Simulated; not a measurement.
# AlBH2 (triplet): one geometry, many settings at distance B1–Al2 = 2.606 Å

Aim: run AlBH2 (triplet) at one geometry under a spread of methods and options, and see what each costs and gives.

Computed with an electronic-structure code, Gaussian basis. Level: the settings change from run to run.

16 further runs of the same task are left out: 10 that didn't finish, 6 set aside as unsound or not needed.

## Step 1: What is computed

The geometry derives from a PBE0/def2-TZVP stationary point (not a proven minimum). One bond is set to the value named and the two fragments are kept rigid.

4 atoms, charge 0, spin multiplicity 3.

Atoms are counted from 1 here; the program's logs count them from 0.

Bond lengths: B1–H3 1.183 Å, Al2–H4 1.571 Å.

As a file:

```tsv
atom	x (Å)	y (Å)	z (Å)
B1	0.0000	0.0000	-1.3999
Al2	0.0000	0.0000	1.2061
H3	0.0000	0.0000	-2.5830
H4	0.0000	0.0000	2.7769
```

## Step 2: MRCISD+Q(relaxed)(6,4)/6-31G

in.yaml reads:

```yaml
crystal:
  periodic: [false, false, false]
  atoms:
    - {symbol: B, position_ang: [0.000000, 0.000000, -1.399923]}
    - {symbol: Al, position_ang: [0.000000, 0.000000, 1.206078]}
    - {symbol: H, position_ang: [0.000000, 0.000000, -2.583011]}
    - {symbol: H, position_ang: [0.000000, 0.000000, 2.776856]}
basis:
  gaussian: {orbitals: 6-31G}
magnetization: {spin_polarized: false, initial_magnetization: 2}
correlation: {method: fic_mrcisd_q_relaxed, electrons: outside_noble_gas, active_space: {window: {electrons: 6, orbitals: 4}, states: [{multiplicity: 3, weights: [0.5, 1]}], root: 0}}
accuracy: high
```

The run is started by

```
$ dft run in.yaml --threads 1 --pin off --events-out ev --progress --plain --max-ram 2393MiB
```

The log of the run:

```text
Functional definition: HF
  name "HF"
  cite "Fock, Z. Phys. 61, 126 (1930) doi:10.1007/BF01340294"
  parent pbe
  exchange = exact_x
  correlation = 0
566 factors; integrals over basis functions are off by at most 3.5e-9 eV
mean field evaluation 1: about -7278.4829 eV, gradient 7.7e0 eV
mean field evaluation 2: about -7278.4837 eV, gradient 7.7e0 eV
mean field evaluation 4: about -7279.1936 eV, gradient 1.4e0 eV
mean field evaluation 8: about -7279.2691 eV, gradient 6.5e-1 eV
mean field evaluation 16: about -7279.3765 eV, gradient 4.5e-3 eV
mean field evaluation 32: about -7279.5698 eV, gradient 2.9e-3 eV
mean field evaluation 64: about -7279.3452 eV, gradient 6.4e-1 eV
mean field evaluation 96: about -7279.3765 eV, gradient 1.6e-5 eV
mean field evaluation 128: about -7279.5747 eV, gradient 3.6e-1 eV
mean field evaluation 160: about -7279.3315 eV, gradient 2.7e0 eV
mean field evaluation 192: about -7279.5590 eV, gradient 6.3e-1 eV
mean field evaluation 224: about -7279.3126 eV, gradient 5.4e-1 eV
mean field evaluation 256: about -7279.0743 eV, gradient 4.9e-1 eV
mean field -7279.56975992 eV, -267.5192544075 hartree, gradient 2.9e-8 eV, S^2 2.000000; 19 other end points of the search recorded, 0 dependent functions left out
reference -7279.56975992 eV, -267.5192544075 hartree; 11, 9 occupied and 15, 17 virtual orbitals, 566 factors
state -7279.29335270 eV, -267.5090966296 hartree
state -7274.95975572 eV, -267.3498398779 hartree
contracted CI cycle   1: correlation 0.00000000 eV, 0.0000000000 hartree, residual 1.01e1 eV
contracted CI cycle   2: correlation -2.64946244 eV, -0.0973659489 hartree, residual 2.81e0 eV
contracted CI cycle   3: correlation -2.95474951 eV, -0.1085850417 hartree, residual 1.07e0 eV
contracted CI cycle   4: correlation -3.01095406 eV, -0.1106505209 hartree, residual 5.08e-1 eV
contracted CI cycle   5: correlation -3.02612976 eV, -0.1112082174 hartree, residual 3.26e-1 eV
contracted CI cycle   6: correlation -3.03093247 eV, -0.1113847138 hartree, residual 1.82e-1 eV
contracted CI cycle   7: correlation -3.03222776 eV, -0.1114323149 hartree, residual 8.15e-2 eV
contracted CI cycle   8: correlation -3.03249042 eV, -0.1114419675 hartree, residual 3.56e-2 eV
contracted CI cycle   9: correlation -3.03252664 eV, -0.1114432983 hartree, residual 1.60e-2 eV
contracted CI cycle  10: correlation -3.03253283 eV, -0.1114435260 hartree, residual 5.78e-3 eV
contracted CI cycle  11: correlation -3.03253384 eV, -0.1114435631 hartree, residual 2.04e-3 eV
contracted CI cycle  12: correlation -3.03253397 eV, -0.1114435680 hartree, residual 8.31e-4 eV
contracted CI cycle  13: correlation -3.03253399 eV, -0.1114435688 hartree, residual 3.83e-4 eV
contracted CI cycle  14: correlation -3.03253400 eV, -0.1114435689 hartree, residual 1.63e-4 eV
contracted CI cycle  15: correlation -3.03253400 eV, -0.1114435689 hartree, residual 6.89e-5 eV
contracted CI cycle  16: correlation -3.03253400 eV, -0.1114435690 hartree, residual 2.78e-5 eV
contracted CI cycle  17: correlation -3.03253400 eV, -0.1114435690 hartree, residual 1.13e-5 eV
contracted CI cycle  18: correlation -3.03253400 eV, -0.1114435690 hartree, residual 5.31e-6 eV
contracted CI cycle  19: correlation -3.03253400 eV, -0.1114435690 hartree, residual 2.01e-6 eV
contracted CI cycle  20: correlation -3.03253400 eV, -0.1114435690 hartree, residual 7.71e-7 eV
contracted CI cycle  21: correlation -3.03253400 eV, -0.1114435690 hartree, residual 3.76e-7 eV
contracted CI cycle  22: correlation -3.03253400 eV, -0.1114435690 hartree, residual 2.15e-7 eV
contracted CI cycle  23: correlation -3.03253400 eV, -0.1114435690 hartree, residual 1.15e-7 eV
contracted CI cycle  24: correlation -3.03253400 eV, -0.1114435690 hartree, residual 5.80e-8 eV
state -7279.29335270 eV, -267.5090966296 hartree; corrected -7282.83457969 eV, -267.6392343211 hartree
contracted CI cycle   1: correlation 0.00000000 eV, 0.0000000000 hartree, residual 9.53e0 eV
contracted CI cycle   2: correlation -2.91747292 eV, -0.1072151522 hartree, residual 2.75e0 eV
contracted CI cycle   3: correlation -3.38065938 eV, -0.1242369406 hartree, residual 2.10e0 eV
contracted CI cycle   4: correlation -1.31506809 eV, -0.0483278610 hartree, residual 6.44e0 eV
contracted CI cycle   5: correlation -3.02063287 eV, -0.1110062105 hartree, residual 1.81e0 eV
contracted CI cycle   6: correlation -3.18192084 eV, -0.1169334342 hartree, residual 9.70e-1 eV
contracted CI cycle   7: correlation -3.24414847 eV, -0.1192202572 hartree, residual 7.24e-1 eV
contracted CI cycle   8: correlation -2.69746376 eV, -0.0991299649 hartree, residual 4.32e0 eV
contracted CI cycle   9: correlation -3.18743024 eV, -0.1171359008 hartree, residual 7.55e-1 eV
contracted CI cycle  10: correlation -3.21597757 eV, -0.1181849957 hartree, residual 4.41e-1 eV
contracted CI cycle  11: correlation -3.23554835 eV, -0.1189042087 hartree, residual 4.32e-1 eV
contracted CI cycle  12: correlation -3.40501481 eV, -0.1251319862 hartree, residual 2.99e0 eV
contracted CI cycle  13: correlation -3.21515650 eV, -0.1181548219 hartree, residual 3.50e-1 eV
contracted CI cycle  14: correlation -3.22125531 eV, -0.1183789493 hartree, residual 1.92e-1 eV
contracted CI cycle  15: correlation -3.22427808 eV, -0.1184900340 hartree, residual 1.63e-1 eV
contracted CI cycle  16: correlation -3.22886315 eV, -0.1186585321 hartree, residual 3.15e-1 eV
contracted CI cycle  17: correlation -3.22139675 eV, -0.1183841471 hartree, residual 2.27e-1 eV
contracted CI cycle  18: correlation -3.22325648 eV, -0.1184524910 hartree, residual 6.93e-2 eV
contracted CI cycle  19: correlation -3.22349262 eV, -0.1184611688 hartree, residual 3.69e-2 eV
contracted CI cycle  20: correlation -3.22365594 eV, -0.1184671706 hartree, residual 4.81e-2 eV
contracted CI cycle  21: correlation -3.22312532 eV, -0.1184476708 hartree, residual 1.16e-1 eV
contracted CI cycle  22: correlation -3.22344958 eV, -0.1184595873 hartree, residual 2.88e-2 eV
contracted CI cycle  23: correlation -3.22348927 eV, -0.1184610458 hartree, residual 1.28e-2 eV
contracted CI cycle  24: correlation -3.22349974 eV, -0.1184614305 hartree, residual 9.57e-3 eV
contracted CI cycle  25: correlation -3.22354650 eV, -0.1184631487 hartree, residual 5.29e-2 eV
contracted CI cycle  26: correlation -3.22348782 eV, -0.1184609923 hartree, residual 1.14e-2 eV
contracted CI cycle  27: correlation -3.22349330 eV, -0.1184611936 hartree, residual 5.13e-3 eV
contracted CI cycle  28: correlation -3.22349458 eV, -0.1184612410 hartree, residual 2.75e-3 eV
contracted CI cycle  29: correlation -3.22349542 eV, -0.1184612716 hartree, residual 3.60e-3 eV
contracted CI cycle  30: correlation -3.22349316 eV, -0.1184611885 hartree, residual 7.02e-3 eV
contracted CI cycle  31: correlation -3.22349433 eV, -0.1184612316 hartree, residual 1.71e-3 eV
contracted CI cycle  32: correlation -3.22349446 eV, -0.1184612363 hartree, residual 8.40e-4 eV
contracted CI cycle  33: correlation -3.22349451 eV, -0.1184612382 hartree, residual 7.38e-4 eV
contracted CI cycle  34: correlation -3.22349505 eV, -0.1184612583 hartree, residual 8.82e-3 eV
contracted CI cycle  35: correlation -3.22349445 eV, -0.1184612360 hartree, residual 7.69e-4 eV
contracted CI cycle  36: correlation -3.22349447 eV, -0.1184612369 hartree, residual 2.99e-4 eV
contracted CI cycle  37: correlation -3.22349448 eV, -0.1184612370 hartree, residual 1.80e-4 eV
contracted CI cycle  38: correlation -3.22349448 eV, -0.1184612372 hartree, residual 3.27e-4 eV
contracted CI cycle  39: correlation -3.22349447 eV, -0.1184612368 hartree, residual 3.70e-4 eV
contracted CI cycle  40: correlation -3.22349447 eV, -0.1184612370 hartree, residual 1.15e-4 eV
contracted CI cycle  41: correlation -3.22349448 eV, -0.1184612370 hartree, residual 6.10e-5 eV
contracted CI cycle  42: correlation -3.22349448 eV, -0.1184612370 hartree, residual 5.85e-5 eV
contracted CI cycle  43: correlation -3.22349445 eV, -0.1184612363 hartree, residual 4.41e-3 eV
contracted CI cycle  44: correlation -3.22349448 eV, -0.1184612370 hartree, residual 5.03e-5 eV
contracted CI cycle  45: correlation -3.22349448 eV, -0.1184612370 hartree, residual 2.59e-5 eV
contracted CI cycle  46: correlation -3.22349448 eV, -0.1184612370 hartree, residual 1.52e-5 eV
contracted CI cycle  47: correlation -3.22349448 eV, -0.1184612370 hartree, residual 2.62e-5 eV
contracted CI cycle  48: correlation -3.22349448 eV, -0.1184612370 hartree, residual 2.85e-5 eV
contracted CI cycle  49: correlation -3.22349448 eV, -0.1184612370 hartree, residual 9.65e-6 eV
contracted CI cycle  50: correlation -3.22349448 eV, -0.1184612370 hartree, residual 5.23e-6 eV
contracted CI cycle  51: correlation -3.22349448 eV, -0.1184612370 hartree, residual 4.21e-6 eV
contracted CI cycle  52: correlation -3.22349448 eV, -0.1184612370 hartree, residual 1.51e-4 eV
contracted CI cycle  53: correlation -3.22349448 eV, -0.1184612370 hartree, residual 3.86e-6 eV
contracted CI cycle  54: correlation -3.22349448 eV, -0.1184612370 hartree, residual 1.83e-6 eV
contracted CI cycle  55: correlation -3.22349448 eV, -0.1184612370 hartree, residual 1.04e-6 eV
contracted CI cycle  56: correlation -3.22349448 eV, -0.1184612370 hartree, residual 2.03e-6 eV
contracted CI cycle  57: correlation -3.22349448 eV, -0.1184612370 hartree, residual 2.03e-6 eV
contracted CI cycle  58: correlation -3.22349448 eV, -0.1184612370 hartree, residual 7.35e-7 eV
contracted CI cycle  59: correlation -3.22349448 eV, -0.1184612370 hartree, residual 3.68e-7 eV
contracted CI cycle  60: correlation -3.22349448 eV, -0.1184612370 hartree, residual 2.93e-7 eV
contracted CI cycle  61: correlation -3.22349448 eV, -0.1184612370 hartree, residual 9.10e-6 eV
contracted CI cycle  62: correlation -3.22349448 eV, -0.1184612370 hartree, residual 2.80e-7 eV
contracted CI cycle  63: correlation -3.22349448 eV, -0.1184612370 hartree, residual 1.33e-7 eV
contracted CI cycle  64: correlation -3.22349448 eV, -0.1184612370 hartree, residual 7.50e-8 eV
contracted CI cycle  65: correlation -3.22349448 eV, -0.1184612370 hartree, residual 1.51e-7 eV
contracted CI cycle  66: correlation -3.22349448 eV, -0.1184612370 hartree, residual 1.45e-7 eV
contracted CI cycle  67: correlation -3.22349448 eV, -0.1184612370 hartree, residual 4.97e-8 eV
contracted CI cycle  68: correlation -3.22349448 eV, -0.1184612370 hartree, residual 2.67e-8 eV
contracted CI cycle  69: correlation -3.22349448 eV, -0.1184612370 hartree, residual 2.26e-8 eV
contracted CI cycle  70: correlation -3.22349448 eV, -0.1184612370 hartree, residual 5.91e-7 eV
contracted CI cycle  71: correlation -3.22349448 eV, -0.1184612370 hartree, residual 2.08e-8 eV
contracted CI cycle  72: correlation -3.22349448 eV, -0.1184612370 hartree, residual 8.99e-9 eV
contracted CI cycle  73: correlation -3.22349448 eV, -0.1184612370 hartree, residual 5.24e-9 eV
state -7274.95975572 eV, -267.3498398779 hartree; corrected -7279.11116208 eV, -267.5024012479 hartree
state -7279.12424991 eV, -267.5028822166 hartree
state -7274.98306591 eV, -267.3506965114 hartree
contracted CI cycle   1: correlation 0.00000000 eV, 0.0000000000 hartree, residual 9.80e0 eV
contracted CI cycle   2: correlation -2.53880368 eV, -0.0932993143 hartree, residual 2.30e0 eV
contracted CI cycle   3: correlation -2.73547818 eV, -0.1005269691 hartree, residual 8.25e-1 eV
contracted CI cycle   4: correlation -2.75665469 eV, -0.1013051914 hartree, residual 3.05e-1 eV
contracted CI cycle   5: correlation -2.76035908 eV, -0.1014413251 hartree, residual 1.20e-1 eV
contracted CI cycle   6: correlation -2.76097937 eV, -0.1014641204 hartree, residual 5.21e-2 eV
contracted CI cycle   7: correlation -2.76107899 eV, -0.1014677815 hartree, residual 2.39e-2 eV
contracted CI cycle   8: correlation -2.76109890 eV, -0.1014685130 hartree, residual 9.64e-3 eV
contracted CI cycle   9: correlation -2.76110198 eV, -0.1014686263 hartree, residual 4.16e-3 eV
contracted CI cycle  10: correlation -2.76110249 eV, -0.1014686448 hartree, residual 1.72e-3 eV
contracted CI cycle  11: correlation -2.76110258 eV, -0.1014686484 hartree, residual 7.13e-4 eV
contracted CI cycle  12: correlation -2.76110260 eV, -0.1014686489 hartree, residual 2.83e-4 eV
contracted CI cycle  13: correlation -2.76110260 eV, -0.1014686490 hartree, residual 9.45e-5 eV
contracted CI cycle  14: correlation -2.76110260 eV, -0.1014686490 hartree, residual 3.24e-5 eV
contracted CI cycle  15: correlation -2.76110260 eV, -0.1014686490 hartree, residual 1.12e-5 eV
contracted CI cycle  16: correlation -2.76110260 eV, -0.1014686490 hartree, residual 4.08e-6 eV
contracted CI cycle  17: correlation -2.76110260 eV, -0.1014686490 hartree, residual 1.65e-6 eV
state -7279.12424991 eV, -267.5028822166 hartree; corrected -7282.22229940 eV, -267.6167334356 hartree
contracted CI cycle   1: correlation 0.00000000 eV, 0.0000000000 hartree, residual 9.62e0 eV
contracted CI cycle   2: correlation -3.32810328 eV, -0.1223055396 hartree, residual 3.03e0 eV
contracted CI cycle   3: correlation 0.42825734 eV, 0.0157381668 hartree, residual 8.24e0 eV
contracted CI cycle   4: correlation -2.44753332 eV, -0.0899451907 hartree, residual 2.68e0 eV
contracted CI cycle   5: correlation -2.75616835 eV, -0.1012873185 hartree, residual 1.37e0 eV
contracted CI cycle   6: correlation -2.83566009 eV, -0.1042085861 hartree, residual 5.95e-1 eV
contracted CI cycle   7: correlation -2.85102936 eV, -0.1047733966 hartree, residual 3.30e-1 eV
contracted CI cycle   8: correlation -2.37973262 eV, -0.0874535608 hartree, residual 6.53e0 eV
contracted CI cycle   9: correlation -2.84435649 eV, -0.1045281729 hartree, residual 2.75e-1 eV
contracted CI cycle  10: correlation -2.84760682 eV, -0.1046476206 hartree, residual 1.37e-1 eV
contracted CI cycle  11: correlation -2.84929420 eV, -0.1047096304 hartree, residual 1.51e-1 eV
contracted CI cycle  12: correlation -2.84530272 eV, -0.1045629463 hartree, residual 3.33e-1 eV
contracted CI cycle  13: correlation -2.84771017 eV, -0.1046514186 hartree, residual 8.85e-2 eV
contracted CI cycle  14: correlation -2.84806353 eV, -0.1046644042 hartree, residual 4.86e-2 eV
contracted CI cycle  15: correlation -2.84827894 eV, -0.1046723204 hartree, residual 4.93e-2 eV
contracted CI cycle  16: correlation -2.84901641 eV, -0.1046994218 hartree, residual 1.44e-1 eV
contracted CI cycle  17: correlation -2.84801513 eV, -0.1046626255 hartree, residual 9.41e-2 eV
contracted CI cycle  18: correlation -2.84838361 eV, -0.1046761669 hartree, residual 5.32e-2 eV
contracted CI cycle  19: correlation -2.84851029 eV, -0.1046808224 hartree, residual 2.88e-2 eV
contracted CI cycle  20: correlation -2.84855383 eV, -0.1046824224 hartree, residual 1.73e-2 eV
contracted CI cycle  21: correlation -2.84859513 eV, -0.1046839401 hartree, residual 3.25e-2 eV
contracted CI cycle  22: correlation -2.84853351 eV, -0.1046816758 hartree, residual 2.45e-2 eV
contracted CI cycle  23: correlation -2.84855303 eV, -0.1046823932 hartree, residual 9.17e-3 eV
contracted CI cycle  24: correlation -2.84855656 eV, -0.1046825227 hartree, residual 4.57e-3 eV
contracted CI cycle  25: correlation -2.84855768 eV, -0.1046825640 hartree, residual 3.25e-3 eV
contracted CI cycle  26: correlation -2.84855029 eV, -0.1046822923 hartree, residual 3.26e-2 eV
contracted CI cycle  27: correlation -2.84855688 eV, -0.1046825344 hartree, residual 2.43e-3 eV
contracted CI cycle  28: correlation -2.84855711 eV, -0.1046825430 hartree, residual 1.01e-3 eV
contracted CI cycle  29: correlation -2.84855718 eV, -0.1046825456 hartree, residual 8.62e-4 eV
contracted CI cycle  30: correlation -2.84855706 eV, -0.1046825413 hartree, residual 1.85e-3 eV
contracted CI cycle  31: correlation -2.84855714 eV, -0.1046825441 hartree, residual 4.45e-4 eV
contracted CI cycle  32: correlation -2.84855715 eV, -0.1046825446 hartree, residual 3.60e-4 eV
contracted CI cycle  33: correlation -2.84855640 eV, -0.1046825169 hartree, residual 3.02e-2 eV
contracted CI cycle  34: correlation -2.84855714 eV, -0.1046825442 hartree, residual 3.32e-4 eV
contracted CI cycle  35: correlation -2.84855715 eV, -0.1046825444 hartree, residual 2.46e-4 eV
contracted CI cycle  36: correlation -2.84855715 eV, -0.1046825446 hartree, residual 2.35e-4 eV
contracted CI cycle  37: correlation -2.84855716 eV, -0.1046825448 hartree, residual 2.40e-4 eV
contracted CI cycle  38: correlation -2.84855698 eV, -0.1046825384 hartree, residual 1.07e-2 eV
contracted CI cycle  39: correlation -2.84855716 eV, -0.1046825447 hartree, residual 1.98e-4 eV
contracted CI cycle  40: correlation -2.84855716 eV, -0.1046825447 hartree, residual 9.59e-5 eV
contracted CI cycle  41: correlation -2.84855716 eV, -0.1046825448 hartree, residual 4.66e-5 eV
contracted CI cycle  42: correlation -2.84855716 eV, -0.1046825448 hartree, residual 4.57e-5 eV
contracted CI cycle  43: correlation -2.84855716 eV, -0.1046825448 hartree, residual 8.27e-5 eV
contracted CI cycle  44: correlation -2.84855716 eV, -0.1046825448 hartree, residual 2.11e-5 eV
contracted CI cycle  45: correlation -2.84855716 eV, -0.1046825448 hartree, residual 9.35e-6 eV
contracted CI cycle  46: correlation -2.84855716 eV, -0.1046825448 hartree, residual 6.53e-6 eV
contracted CI cycle  47: correlation -2.84855716 eV, -0.1046825448 hartree, residual 5.05e-5 eV
contracted CI cycle  48: correlation -2.84855716 eV, -0.1046825448 hartree, residual 4.91e-6 eV
contracted CI cycle  49: correlation -2.84855716 eV, -0.1046825448 hartree, residual 2.31e-6 eV
contracted CI cycle  50: correlation -2.84855716 eV, -0.1046825448 hartree, residual 3.65e-6 eV
contracted CI cycle  51: correlation -2.84855716 eV, -0.1046825448 hartree, residual 2.55e-6 eV
contracted CI cycle  52: correlation -2.84855716 eV, -0.1046825448 hartree, residual 1.36e-6 eV
contracted CI cycle  53: correlation -2.84855716 eV, -0.1046825448 hartree, residual 1.55e-6 eV
contracted CI cycle  54: correlation -2.84855716 eV, -0.1046825448 hartree, residual 7.41e-6 eV
contracted CI cycle  55: correlation -2.84855716 eV, -0.1046825448 hartree, residual 2.23e-6 eV
contracted CI cycle  56: correlation -2.84855716 eV, -0.1046825448 hartree, residual 1.29e-6 eV
contracted CI cycle  57: correlation -2.84855716 eV, -0.1046825448 hartree, residual 8.77e-7 eV
contracted CI cycle  58: correlation -2.84855716 eV, -0.1046825448 hartree, residual 6.99e-7 eV
contracted CI cycle  59: correlation -2.84855716 eV, -0.1046825448 hartree, residual 3.57e-6 eV
contracted CI cycle  60: correlation -2.84855716 eV, -0.1046825448 hartree, residual 6.66e-7 eV
contracted CI cycle  61: correlation -2.84855716 eV, -0.1046825448 hartree, residual 4.30e-7 eV
contracted CI cycle  62: correlation -2.84855716 eV, -0.1046825448 hartree, residual 1.24e-6 eV
contracted CI cycle  63: correlation -2.84855716 eV, -0.1046825448 hartree, residual 8.27e-7 eV
contracted CI cycle  64: correlation -2.84855716 eV, -0.1046825448 hartree, residual 2.98e-7 eV
contracted CI cycle  65: correlation -2.84855716 eV, -0.1046825448 hartree, residual 3.80e-7 eV
contracted CI cycle  66: correlation -2.84855716 eV, -0.1046825448 hartree, residual 4.44e-7 eV
contracted CI cycle  67: correlation -2.84855716 eV, -0.1046825448 hartree, residual 1.39e-7 eV
contracted CI cycle  68: correlation -2.84855716 eV, -0.1046825448 hartree, residual 6.52e-8 eV
contracted CI cycle  69: correlation -2.84855716 eV, -0.1046825448 hartree, residual 6.43e-8 eV
contracted CI cycle  70: correlation -2.84855716 eV, -0.1046825448 hartree, residual 1.57e-7 eV
contracted CI cycle  71: correlation -2.84855716 eV, -0.1046825448 hartree, residual 3.64e-8 eV
contracted CI cycle  72: correlation -2.84855716 eV, -0.1046825448 hartree, residual 2.87e-8 eV
contracted CI cycle  73: correlation -2.84855716 eV, -0.1046825448 hartree, residual 1.06e-7 eV
contracted CI cycle  74: correlation -2.84855716 eV, -0.1046825448 hartree, residual 1.90e-8 eV
contracted CI cycle  75: correlation -2.84855716 eV, -0.1046825448 hartree, residual 1.12e-8 eV
contracted CI cycle  76: correlation -2.84855716 eV, -0.1046825448 hartree, residual 1.17e-8 eV
contracted CI cycle  77: correlation -2.84855716 eV, -0.1046825448 hartree, residual 5.43e-8 eV
contracted CI cycle  78: correlation -2.84855716 eV, -0.1046825448 hartree, residual 1.59e-8 eV
contracted CI cycle  79: correlation -2.84855716 eV, -0.1046825448 hartree, residual 1.02e-8 eV
contracted CI cycle  80: correlation -2.84855716 eV, -0.1046825448 hartree, residual 6.69e-9 eV
state -7274.98306591 eV, -267.3506965114 hartree; corrected -7279.04051030 eV, -267.4998048428 hartree
state -7279.29335270 eV, -267.5090966296 hartree; corrected -7282.83457969 eV, -267.6392343211 hartree
state -7274.95975572 eV, -267.3498398779 hartree; corrected -7279.11116208 eV, -267.5024012479 hartree
WARN: 1 active orbitals are nearly empty or full. The corrections depend on them more than the energy does, and are more stable in an active space without them
Total energy: -7282.83457969 eV, -267.6392343211 hartree
```

It took 3.7 s on 1 thread of Arm Neoverse V2, shared host.

From the report: 2 determinants; active occupations (of the averaged states) 2.00, 1.67, 1.33, 1.00. The report marks this result as in doubt.

(Part 1 of 2 ends here.)
